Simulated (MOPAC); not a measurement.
# SO3 (SMILES O=S(=O)=O) at RM1

Aim: the adiabatic ionisation energy of SO3 at RM1, from 2 runs. 

The calculation is run with MOPAC 23.2.5.

5 further runs of the same task are left out: 1 that didn't finish, 4 set aside as unsound or not needed.

**Experimental background.**

From NIST-JANAF tables, for the gas at 298.15 K: heat of formation -94.6 kcal/mol.

The results are compared with them further down.

## 1. Starting point

The species is SO3 (4 atoms), meant as a singlet with charge 0. SMILES: `O=S(=O)=O`. All atoms were displaced at random from a relaxed shape. The run starts from this shape.

Bond lengths: O1–S2 1.413 Å, S2–O3 1.415 Å, S2–O4 1.449 Å. Angles: O1–S2–O3 120.4°, O1–S2–O4 119.6°, O3–S2–O4 120.0°.

## 2. A geometry optimisation at RM1

o3s.mop

```
RM1 EF SINGLET DISP MULLIK CYCLES=300 GRADIENTS GNORM=0.05 AUX(PRECISION=9) THREADS=1
O3S optimise

O     -1.117852 1    -0.681783 1     0.559188 1
S      0.000181 1    -0.011430 1     0.014614 1
O      1.307855 1    -0.333524 1     0.447921 1
O     -0.200167 1     1.021187 1    -0.982020 1
```

Command:

```console
$ mopac o3s.mop
```

o3s.out:

```text
MOPAC v23.2.5
RM1 CALCULATION RESULTS
[...]
 *  GNORM      - EXIT WHEN GRADIENT NORM DROPS BELOW 0.050
[...]
           Empirical Formula: O3 S  =     4 atoms
      MOLECULAR POINT GROUP   :   Cs
[...]
 CYCLE:     1 TIME:   0.000 TIME LEFT:  2.00D  GRAD.:    94.163 HEAT: -91.59337
[...]
 CYCLE:    21 TIME:   0.008 TIME LEFT:  2.00D  GRAD.:     0.055 HEAT: -93.90583
[...]
     SCF FIELD WAS ACHIEVED
[...]
                              SUM =        -93.90583 KCAL/MOL = FINAL HEAT OF FORMATION
          TOTAL ENERGY            =      -1136.20689 EV
          ELECTRONIC ENERGY       =      -2637.64628 EV
          CORE-CORE REPULSION     =       1501.43939 EV
          COSMO AREA              =         81.83 SQUARE ANGSTROMS
          COSMO VOLUME            =         63.81 CUBIC ANGSTROMS
          GRADIENT NORM           =          0.05469          =       0.02734 PER ATOM
          IONIZATION POTENTIAL    =         13.907316 EV
          HOMO LUMO ENERGIES (EV) =        -13.907 -0.617
          NO. OF FILLED LEVELS    =         12
          MOLECULAR WEIGHT        =         80.0582         POINT GROUP:  D3h
[...]
                             CARTESIAN COORDINATES
   1    O       -1.104463316    -0.672491647     0.549361092
   2    S       -0.002253982    -0.002228447     0.010390545
   3    O        1.289321875    -0.325777941     0.436685908
   4    O       -0.191575683     0.991124189    -0.954979423
           Empirical Formula: O3 S  =     4 atoms
      MOLECULAR POINT GROUP   :   D3h
[...]
              NET ATOMIC CHARGES AND DIPOLE CONTRIBUTIONS
  ATOM NO.   TYPE          CHARGE      No. of ELECS.   s-Pop       p-Pop
    1          O          -0.971475        6.9715     1.93996     5.03152
    2          S           2.914420        3.0856     1.02824     2.05734
    3          O          -0.971476        6.9715     1.93995     5.03152
    4          O          -0.971469        6.9715     1.93995     5.03151
 DIPOLE           X         Y         Z       TOTAL
 POINT-CHG.    -0.000     0.002     0.000     0.002
 HYBRID         0.000     0.000    -0.000     0.000
 SUM           -0.000     0.002     0.000     0.002
[...]
 * JOB ENDED NORMALLY *
[...]
```

Wall time 0.06 s (1 thread of Arm Neoverse N1, shared host).

Step by step:

```csv
step,energy from the first frame kept (eV),largest force (eV/Å)
0,0.0000,3.1406
1,-0.0652,2.5808
2,-0.0683,1.7017
3,-0.0973,0.6872
4,-0.0988,0.4895
5,-0.0999,0.1965
6,-0.1002,0.0787
7,-0.1003,0.0087
8,-0.1003,0.0027
9,-0.1003,0.0019
10,-0.1003,0.0019
11,-0.1003,0.0019
12,-0.1003,0.0019
13,-0.1003,0.0019
14,-0.1003,0.0019
15,-0.1003,0.0017
16,-0.1003,0.0019
17,-0.1003,0.0019
18,-0.1003,0.0019
19,-0.1003,0.0019
20,-0.1003,0.0019
```

After the run. Bond lengths: O1–S2 1.398 Å, S2–O3 1.398 Å, S2–O4 1.398 Å. Angles: O1–S2–O3 120.0°, O1–S2–O4 120.0°, O3–S2–O4 120.0°.

## 3. The doublet cation: a geometry optimisation at RM1

input.mop

```
DOUBLET CHARGE=1 CYCLES=300 GNORM=0.05 DISP RM1 AUX(PRECISION=6) THREADS=1
O3S

O     -1.104463 +1    -0.672492 +1     0.549361 +1
S     -0.002254 +1    -0.002228 +1     0.010391 +1
O      1.289322 +1    -0.325778 +1     0.436686 +1
O     -0.191576 +1     0.991124 +1    -0.954979 +1
```

Command:

```console
$ mopac input.mop
```

input.out:

```text
MOPAC v23.2.5
RM1 CALCULATION RESULTS

 *  RM1        - The RM1 Hamiltonian to be used
 *  DOUBLET    - SPIN STATE DEFINED AS A DOUBLET
 *
 *
 *
 *                 CHARGE ON SYSTEM = +1
 *
 *
 *
 *  THREADS=1  - MULTI-THREADING NOT USED
 *  CYCLES=    - DO A MAXIMUM OF 300 STEPS
 *  GNORM      - EXIT WHEN GRADIENT NORM DROPS BELOW 0.050
 *  AUX        - OUTPUT AUXILIARY INFORMATION
 *  DISP       - PRINT DISPERSION AND HYDROGEN BOND ENERGIES
DOUBLET CHARGE=1 CYCLES=300 GNORM=0.05 DISP RM1 AUX(PRECISION=6) THREADS=1
 O3S

   ATOM   CHEMICAL          X               Y               Z
  NUMBER   SYMBOL      (ANGSTROMS)     (ANGSTROMS)     (ANGSTROMS)

     1       O         -1.10446300  *  -0.67249200  *   0.54936100  *
     2       S         -0.00225400  *  -0.00222800  *   0.01039100  *
     3       O          1.28932200  *  -0.32577800  *   0.43668600  *
     4       O         -0.19157600  *   0.99112400  *  -0.95497900  *

          CARTESIAN COORDINATES

    NO.       ATOM           X           Y           Z

     1         O         -1.1045     -0.6725      0.5494
     2         S         -0.0023     -0.0022      0.0104
     3         O          1.2893     -0.3258      0.4367
     4         O         -0.1916      0.9911     -0.9550

           Empirical Formula: O3 S  =     4 atoms

      MOLECULAR POINT GROUP   :   D3h

 DOUBLET STATE CALCULATION

          UHF CALCULATION, NO. OF ALPHA ELECTRONS =   12
                           NO. OF BETA  ELECTRONS =   11

          Geometry optimization using EF

          DIAGONAL MATRIX USED AS START HESSIAN

 CYCLE:     1 TIME:   0.023 TIME LEFT:  2.00D  GRAD.:   295.610 HEAT:  210.7463
 CYCLE:     2 TIME:   0.008 TIME LEFT:  2.00D  GRAD.:   271.575 HEAT:  204.9349
 CYCLE:     3 TIME:   0.000 TIME LEFT:  2.00D  GRAD.:   221.660 HEAT:  200.9476
 CYCLE:     4 TIME:   0.000 TIME LEFT:  2.00D  GRAD.:   121.345 HEAT:  197.6349
 CYCLE:     5 TIME:   0.000 TIME LEFT:  2.00D  GRAD.:    49.464 HEAT:  194.4015
 CYCLE:     6 TIME:   0.008 TIME LEFT:  2.00D  GRAD.:    24.045 HEAT:  193.7604
 CYCLE:     7 TIME:   0.000 TIME LEFT:  2.00D  GRAD.:     9.516 HEAT:  193.5237
 CYCLE:     8 TIME:   0.000 TIME LEFT:  2.00D  GRAD.:     6.100 HEAT:  193.4224
 CYCLE:     9 TIME:   0.000 TIME LEFT:  2.00D  GRAD.:     2.920 HEAT:  193.3832
 CYCLE:    10 TIME:   0.000 TIME LEFT:  2.00D  GRAD.:     0.430 HEAT:  193.3805
 CYCLE:    11 TIME:   0.000 TIME LEFT:  2.00D  GRAD.:     0.075 HEAT:  193.3804
 CYCLE:    12 TIME:   0.000 TIME LEFT:  2.00D  GRAD.:     0.050 HEAT:  193.3804

     GRADIENT =  0.04953 IS LESS THAN CUTOFF =  0.05000

 -------------------------------------------------------------------------------
 DOUBLET CHARGE=1 CYCLES=300 GNORM=0.05 DISP RM1 AUX(PRECISION=6) THREADS=1
 O3S

     GEOMETRY OPTIMISED USING EIGENVECTOR FOLLOWING (EF).
     SCF FIELD WAS ACHIEVED

                              RM1 CALCULATION

          FINAL HEAT OF FORMATION =        193.38043 KCAL/MOL =     809.10371 KJ/MOL

          TOTAL ENERGY            =     -25914.26701 KCAL/MOL = ELECTRONIC ENERGY + CORE-CORE REPULSION
          ENERGY OF ATOMS         =      26107.64744 KCAL/MOL
                              SUM =        193.38043 KCAL/MOL
          DISPERSION ENERGY       =          0.00000 KCAL/MOL
                              SUM =        193.38043 KCAL/MOL = FINAL HEAT OF FORMATION

          TOTAL ENERGY            =      -1123.74898 EV
          ELECTRONIC ENERGY       =      -2591.61528 EV
          CORE-CORE REPULSION     =       1467.86630 EV
          COSMO AREA              =         83.37 SQUARE ANGSTROMS
          COSMO VOLUME            =         65.50 CUBIC ANGSTROMS

          GRADIENT NORM           =          0.04953          =       0.02476 PER ATOM
          IONIZATION POTENTIAL    =         20.697566 EV
          ALPHA SOMO LUMO (EV)    =        -20.698 -8.712
          BETA  SOMO LUMO (EV)    =        -20.704-10.412
          NO. OF ALPHA ELECTRONS  =         12
          NO. OF BETA  ELECTRONS  =         11
          MOLECULAR WEIGHT        =         80.0582         POINT GROUP:  C2v

          MOLECULAR DIMENSIONS (Angstroms)

            Atom       Atom       Distance
            O     4    O     3     2.55738
            O     3    O     1     2.09468
            S     2    O     3     0.00038

          SCF CALCULATIONS        =         14

          WALL-CLOCK TIME         =      0.055 SECONDS
          COMPUTATION TIME        =      0.052 SECONDS

   ATOM   CHEMICAL          X               Y               Z
  NUMBER   SYMBOL      (ANGSTROMS)     (ANGSTROMS)     (ANGSTROMS)

     1       O         -1.14579724  *  -0.69859761  *   0.57074549  *
     2       S          0.08940726  *   0.05373445  *  -0.03445691  *
     3       O          1.28728687  *  -0.38876881  *   0.49653854  *
     4       O         -0.27795913  *   1.00100192  *  -0.97273088  *

                             CARTESIAN COORDINATES

   1    O       -1.145797243    -0.698597612     0.570745487
   2    S        0.089407264     0.053734448    -0.034456913
   3    O        1.287286870    -0.388768807     0.496538542
   4    O       -0.277959133     1.001001919    -0.972730880

           Empirical Formula: O3 S  =     4 atoms

      MOLECULAR POINT GROUP   :   C2v

          ALPHA EIGENVALUES
 -45.59561 -45.27003 -44.18474 -28.13733 -25.78862 -25.39147 -25.23868 -23.16154
 -22.28396 -21.19664 -21.07115 -20.69757  -8.71169  -7.82996  -4.83431  -2.84645

           BETA EIGENVALUES
 -45.54646 -44.20636 -41.85165 -27.57213 -25.47930 -25.25991 -24.13529 -21.66657
 -21.08526 -20.91126 -20.70375 -10.41155  -8.54044  -7.85546  -4.65219  -2.70498

              NET ATOMIC CHARGES AND DIPOLE CONTRIBUTIONS

  ATOM NO.   TYPE          CHARGE      No. of ELECS.   s-Pop       p-Pop
    1          O          -0.311659        6.3117     1.96653     4.34513
    2          S           2.767140        3.2329     1.10138     2.13148
    3          O          -0.727754        6.7278     1.94522     4.78253
    4          O          -0.727727        6.7277     1.94522     4.78250
 DIPOLE           X         Y         Z       TOTAL
 POINT-CHG.    -0.666    -0.400     0.328     0.843
 HYBRID         0.019     0.012    -0.010     0.024
 SUM           -0.647    -0.389     0.318     0.819

          ATOMIC ORBITAL ELECTRON POPULATIONS

     Atom    s        px        py        pz
    1  O   1.96653   1.26705   1.53423   1.54385
    2  S   1.10138   0.71587   0.70770   0.70790
    3  O   1.94522   1.36478   1.72825   1.68950
    4  O   1.94522   1.83947   1.47220   1.47083

                    (SZ)    =    0.500000
                    (S**2)  =    0.753011

          ATOMIC ORBITAL SPIN POPULATIONS

    Atom   Total    s     px     py     pz
         Atomic
    1  O  1.0232  0.004  0.389  0.300  0.331
    2  S -0.0466 -0.015 -0.014 -0.009 -0.009
    3  O  0.0117 -0.001  0.012 -0.000  0.001
    4  O  0.0117 -0.001 -0.002  0.008  0.008

 *                    *
 * JOB ENDED NORMALLY *
 *                    *

 TOTAL JOB TIME:             0.05 SECONDS

 == MOPAC DONE ==
```

Wall time 0.08 s (1 thread of Arm Neoverse N1, shared host).

The path in brief:

```csv
step,energy from the first frame kept (eV),largest force (eV/Å)
0,0.0000,9.8926
1,-0.2520,8.4077
2,-0.4249,7.4539
3,-0.5686,3.6109
4,-0.7088,1.4123
5,-0.7366,0.7094
6,-0.7468,0.2421
7,-0.7512,0.2241
8,-0.7529,0.1055
9,-0.7531,0.0139
10,-0.7531,0.0018
11,-0.7531,0.0013
```

After the run. Bond lengths: O1–S2 1.568 Å, S2–O3 1.383 Å, S2–O4 1.383 Å. Angles: O1–S2–O3 112.4°, O1–S2–O4 112.4°, O3–S2–O4 135.2°.

## 4. Summary of results

At RM1:

| quantity | value |
| --- | --- |
| run 1, RM1: total energy at the end | -41.75483 Eh |
| run 1, RM1: dipole moment | 0.00 D |
| run 1, RM1: HOMO energy | -13.91 eV |
| run 1, RM1: LUMO energy | -0.62 eV |
| run 1, RM1: HOMO–LUMO gap | 13.29 eV |
| run 1, RM1: heat of formation | -93.9 kcal/mol |
| doublet cation: total energy at the end | -41.29701 Eh |
| doublet cation: HOMO energy (over α and β) | -20.70 eV |
| doublet cation: heat of formation | 193.4 kcal/mol |
| doublet cation: ⟨S²⟩ | 0.753 |
| adiabatic ionisation energy (to the doublet cation, no zero-point term) | 12.458 eV |

**Reading.** The adiabatic ionisation energy (to the doublet cation, no zero-point term) is 12.46 eV (287 kcal/mol). The optimisation (run 1, RM1) took 20 steps and changed the energy by -0.100 eV. The measured heat of formation at 298 K is -94.6 kcal/mol (NIST-JANAF tables); the method is off by +0.7 kcal/mol. The optimisation (doublet cation) took 11 steps and changed the energy by -0.753 eV.
